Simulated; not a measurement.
# NH (triplet): from Hartree-Fock to the top rungs at distance N1–H2 = 2.330 Å, aug-cc-pVDZ, part 2 of 2

Gaussian basis; aug-cc-pVDZ, core rule «outside noble gas», up to 1 orbitals frozen. Earlier steps stand in the parts before.

### Step 11. CASSCF and MRCISD+Q, 6 electrons in 5 orbitals

Input file in.yaml:

```yaml
crystal:
  periodic: [false, false, false]
  atoms:
    - {symbol: N, position_ang: [0.000000, 0.000000, 0.000000]}
    - {symbol: H, position_ang: [0.000000, 0.000000, 2.330000]}
basis:
  gaussian: {orbitals: aug-cc-pVDZ}
magnetization: {spin_polarized: false, initial_magnetization: 2}
correlation: {method: fic_mrcisd_q, electrons: outside_noble_gas, active_space: {window: {electrons: 6, orbitals: 5}, shells: [{species: H, l: s, shell: 1}, {species: "N", l: s, shell: 2}, {species: "N", l: p, shell: 2}]}}
```

The run is started by

```
> dft run in.yaml --threads 1 --pin off --events-out ev --progress --plain --max-ram 2393MiB
```

The program printed (excerpt; [...] marks lines left out):

```text
Functional definition: HF
  name "HF"
  cite "Fock, Z. Phys. 61, 126 (1930) doi:10.1007/BF01340294"
  parent pbe
[...]
515 factors; integrals over basis functions are off by at most 1.8e-7 eV
[...]
mean field -1489.89057818 eV, -54.7524688641 hartree, gradient 3.8e-6 eV, S^2 2.000000; 15 other end points of the search recorded, 0 dependent functions left out
reference -1489.89057818 eV, -54.7524688641 hartree; 5, 3 occupied and 27, 29 virtual orbitals, 515 factors
state -1493.70197095 eV, -54.8925349649 hartree
contracted CI cycle   1: correlation 0.00000000 eV, 0.0000000000 hartree, residual 1.45e1 eV
contracted CI cycle   2: correlation -2.59150494 eV, -0.0952360500 hartree, residual 1.77e0 eV
contracted CI cycle   3: correlation -2.63282891 eV, -0.0967546779 hartree, residual 3.28e-1 eV
contracted CI cycle   4: correlation -2.63488685 eV, -0.0968303059 hartree, residual 1.04e-1 eV
contracted CI cycle   5: correlation -2.63506425 eV, -0.0968368251 hartree, residual 2.18e-2 eV
contracted CI cycle   6: correlation -2.63507166 eV, -0.0968370974 hartree, residual 4.58e-3 eV
contracted CI cycle   7: correlation -2.63507195 eV, -0.0968371079 hartree, residual 8.04e-4 eV
contracted CI cycle   8: correlation -2.63507196 eV, -0.0968371083 hartree, residual 2.02e-4 eV
state -1493.70197095 eV, -54.8925349649 hartree; corrected -1496.44192352 eV, -54.9932263647 hartree
Total energy: -1496.44192352 eV, -54.9932263647 hartree
Checks for a lower state left out: starts, orbital_swaps
```

Wall time 1.3 s (1 thread of Arm Neoverse N1, shared host).

From the report: 24 determinants; active occupations 2.00, 1.31, 1.00, 1.00, 0.69.

### Step 12. CASSCF and NEVPT4(SD), 6 electrons in 5 orbitals

Input file in.yaml:

```yaml
crystal:
  periodic: [false, false, false]
  atoms:
    - {symbol: N, position_ang: [0.000000, 0.000000, 0.000000]}
    - {symbol: H, position_ang: [0.000000, 0.000000, 2.330000]}
basis:
  gaussian: {orbitals: aug-cc-pVDZ}
magnetization: {spin_polarized: false, initial_magnetization: 2}
correlation: {method: fic_nevpt4_sd, electrons: outside_noble_gas, active_space: {window: {electrons: 6, orbitals: 5}, shells: [{species: H, l: s, shell: 1}, {species: "N", l: s, shell: 2}, {species: "N", l: p, shell: 2}]}}
```

The command is unchanged.

The program printed (excerpt; [...] marks lines left out):

```text
Functional definition: HF
  name "HF"
  cite "Fock, Z. Phys. 61, 126 (1930) doi:10.1007/BF01340294"
  parent pbe
[...]
515 factors; integrals over basis functions are off by at most 1.8e-7 eV
[...]
mean field -1489.89057818 eV, -54.7524688641 hartree, gradient 3.8e-6 eV, S^2 2.000000; 15 other end points of the search recorded, 0 dependent functions left out
reference -1489.89057818 eV, -54.7524688641 hartree; 5, 3 occupied and 27, 29 virtual orbitals, 515 factors
state -1493.70197095 eV, -54.8925349649 hartree
state -1493.70197095 eV, -54.8925349649 hartree; corrected -1496.39798158 eV, -54.9916115283 hartree
Total energy: -1496.39798158 eV, -54.9916115283 hartree
Checks for a lower state left out: starts, orbital_swaps
```

Run time: 1.2 s. Hardware: 1 thread of Arm Neoverse N1, shared host.

From the report: 24 determinants; active occupations 2.00, 1.31, 1.00, 1.00, 0.69.

### Step 13. CASSCF and NEVPT2, 6 electrons in 5 orbitals

Input file in.yaml:

```yaml
crystal:
  periodic: [false, false, false]
  atoms:
    - {symbol: N, position_ang: [0.000000, 0.000000, 0.000000]}
    - {symbol: H, position_ang: [0.000000, 0.000000, 2.330000]}
basis:
  gaussian: {orbitals: aug-cc-pVDZ}
magnetization: {spin_polarized: false, initial_magnetization: 2}
correlation: {method: sc_nevpt2, electrons: outside_noble_gas, active_space: {window: {electrons: 6, orbitals: 5}, shells: [{species: H, l: s, shell: 1}, {species: "N", l: s, shell: 2}, {species: "N", l: p, shell: 2}]}}
```

Launched as before.

The program printed (excerpt; [...] marks lines left out):

```text
Functional definition: HF
  name "HF"
  cite "Fock, Z. Phys. 61, 126 (1930) doi:10.1007/BF01340294"
  parent pbe
[...]
515 factors; integrals over basis functions are off by at most 1.8e-7 eV
[...]
mean field -1489.89057818 eV, -54.7524688641 hartree, gradient 3.8e-6 eV, S^2 2.000000; 15 other end points of the search recorded, 0 dependent functions left out
reference -1489.89057818 eV, -54.7524688641 hartree; 5, 3 occupied and 27, 29 virtual orbitals, 515 factors
state -1493.70197095 eV, -54.8925349649 hartree
state -1493.70197095 eV, -54.8925349649 hartree; corrected -1495.83938899 eV, -54.9710836289 hartree
Total energy: -1495.83938899 eV, -54.9710836289 hartree
Checks for a lower state left out: starts, orbital_swaps
```

It took 0.87 s on 1 thread of Arm Neoverse N1, shared host.

From the report: 24 determinants; active occupations 2.00, 1.31, 1.00, 1.00, 0.69.

### Step 14. Full CI

Input file in.yaml:

```yaml
crystal:
  periodic: [false, false, false]
  atoms:
    - {symbol: N, position_ang: [0.000000, 0.000000, 0.000000]}
    - {symbol: H, position_ang: [0.000000, 0.000000, 2.330000]}
basis:
  gaussian: {orbitals: aug-cc-pVDZ}
magnetization: {spin_polarized: false, initial_magnetization: 2}
correlation: {method: fci, electrons: outside_noble_gas}
```

The command is unchanged.

The program printed (excerpt; [...] marks lines left out):

```text
Functional definition: HF
  name "HF"
  cite "Fock, Z. Phys. 61, 126 (1930) doi:10.1007/BF01340294"
  parent pbe
[...]
515 factors; integrals over basis functions are off by at most 1.8e-7 eV
[...]
mean field -1489.89057818 eV, -54.7524688641 hartree, gradient 3.8e-6 eV, S^2 2.000000; 15 other end points of the search recorded, 0 dependent functions left out
determinant -1489.89057818 eV, -54.7524688641 hartree, with singles and doubles -1493.24840429 eV, -54.8758666975 hartree
determinant -1489.75207088 eV, -54.7473788147 hartree, with singles and doubles -1495.48367791 eV, -54.9580114881 hartree
determinant -1489.72221007 eV, -54.7462814500 hartree, with singles and doubles -1493.06903106 eV, -54.8692748530 hartree
determinant -1489.64180088 eV, -54.7433264670 hartree, with singles and doubles -1492.97226181 eV, -54.8657186484 hartree
determinant -1489.89057818 eV, -54.7524688641 hartree, with singles and doubles -1493.21917331 eV, -54.8747924788 hartree
determinant -1489.75207088 eV, -54.7473788147 hartree, with singles and doubles -1495.54673056 eV, -54.9603286301 hartree
determinant -1489.75207088 eV, -54.7473788147 hartree, with singles and doubles -1496.18798408 eV, -54.9838942623 hartree
unrestricted determinant -1493.69232911 eV, -54.8921806339 hartree, S^2 2.9608
1 core orbitals not correlated: weight in the atoms' cores, before any rotation towards them, 1.000 or more for the frozen orbitals, at most 0.000 for the correlated occupied ones
reference -1489.89057818 eV, -54.7524688641 hartree; 4, 2 occupied and 27, 29 virtual orbitals, 515 factors
state -1496.41865431 eV, -54.9923712369 hartree
1 core orbitals not correlated: weight in the atoms' cores, before any rotation towards them, 1.000 or more for the frozen orbitals, at most 0.000 for the correlated occupied ones
state -1496.41902671 eV, -54.9923849224 hartree
Total energy: -1496.41902671 eV, -54.9923849224 hartree
```

Wall time 2.4 min (1 thread of Arm Neoverse N1, shared host); peak memory 0.57 GiB.

From the report: 5,037,396 determinants, symmetry A2.

### Step 15. Natural occupations

Natural occupations of the FCI state about the gap (report; correlated orbitals 1 to 10): 1.963, 1.346, 0.993, 0.993, 0.646, 0.011, 0.006, 0.006, 0.006, 0.005. The count of effectively unpaired electrons, Σ n²(2 − n)², is 3.55; a single determinant of this spin has 2.

### Step 16. Misses and costs

The yardstick is full CI for this spin, exact in this basis with these frozen cores. Rows without a time come out of other runs: HF, MP2 and CCSD of CCSD(T), CCSDT of CCSDT(Q), CASSCF and MRCISD of the multireference runs. The times of RCCSD(T), UCCSD(T) include forces.

```
            method  energy from the lowest RHF (kcal/mol)  from FCI (kcal/mol)     time
               UHF                                 -87.67               +62.88         
              RMP2                                 -95.91               +54.64         
              UMP2                                -135.94               +14.61         
              CISD                                -123.87               +26.68    1.6 s
             RCCSD                                -145.25                +5.30         
             UCCSD                                -147.91                +2.64         
          RCCSD(T)                                -149.12                +1.43    4.5 s
          UCCSD(T)                                -149.04                +1.51    2.3 s
           BCCD(T)                                -149.00                +1.55    4.2 s
            RCCSDT                                -150.05                +0.50         
            UCCSDT                                -150.43                +0.12         
         RCCSDT(Q)                                -150.72                -0.17     21 s
         UCCSDT(Q)                                -150.57                -0.02    8.5 s
       CASSCF pair                                 -87.69               +62.86         
       NEVPT2 pair                                -138.26               +12.29    1.2 s
       MRCISD pair                                -148.59                +1.96         
     MRCISD+Q pair                                -151.03                -0.48      2 s
    CASSCF valence                                 -87.89               +62.66         
    NEVPT2 valence                                -137.18               +13.37   0.87 s
NEVPT4(SD) valence                                -150.06                +0.49    1.2 s
    MRCISD valence                                -148.66                +1.89         
  MRCISD+Q valence                                -151.08                -0.53    1.3 s
               FCI                                -150.55                    0  2.4 min
```

Among the levels timed on like hardware and quicker than the yardstick, those that no quicker one beats, quickest first: NEVPT2 valence (0.87 s, +13.37 kcal/mol); NEVPT2 pair (1.2 s, +12.29 kcal/mol); NEVPT4(SD) valence (1.2 s, +0.49 kcal/mol); MRCISD+Q pair (2 s, -0.48 kcal/mol); UCCSDT(Q) (8.5 s, -0.02 kcal/mol).

Left out of the table: RHF (another determinant or state than the rows shown).

The program flags RCCSD(T), BCCD(T), RCCSDT(Q) as in doubt (see the logs), so those rows may rest on another solution; read them beside their warnings.

### Step 17. What came out

What follows sums up all 2 parts.

| quantity | value |
| --- | --- |
| FCI below the RHF energy | -6.5285 eV |
| RMP2 from FCI | +54.64 kcal/mol |
| UMP2 from FCI | +14.61 kcal/mol |
| RCCSD from FCI | +5.30 kcal/mol |
| RCCSD(T) from FCI | +1.43 kcal/mol |
| UCCSD(T) from FCI | +1.51 kcal/mol |
| RCCSDT(Q) from FCI | -0.17 kcal/mol |
| UCCSDT(Q) from FCI | -0.02 kcal/mol |
| NEVPT2 pair from FCI | +12.29 kcal/mol |
| MRCISD+Q pair from FCI | -0.48 kcal/mol |
| NEVPT2 valence from FCI | +13.37 kcal/mol |
| levels within 1 kcal/mol (43 meV) | RCCSDT, UCCSDT, RCCSDT(Q), UCCSDT(Q), MRCISD+Q pair, NEVPT4(SD) valence, MRCISD+Q valence |
| T1 diagnostic | 0.238 |
| effectively unpaired electrons | 3.55 |

In words: RCCSD(T) lands +1.43 kcal/mol from the yardstick (0.9 % of the correlation energy). RCCSDT(Q), MRCISD+Q pair, MRCISD+Q valence fall below full CI, which methods that aren't variational can do. The occupations show strong static correlation (3.5 unpaired electrons where one determinant has 2). Coupled cluster on one determinant still stays close here. Of the multireference levels listed MRCISD+Q pair comes nearest in total energy (-0.48 kcal/mol), which doesn't show that its space is the better one. Coupled cluster took another determinant than the lowest Hartree-Fock one. These misses are within one basis, not against nature; the frozen cores of restricted and unrestricted runs differ, which can shift their rows.

UCCSDT(Q) reaches 0.02 kcal/mol from the reference in 8.5 s, where FCI took 2.4 min; the quickest level in the cost chart, NEVPT2 valence, takes 0.87 s and misses by 13.37 kcal/mol.
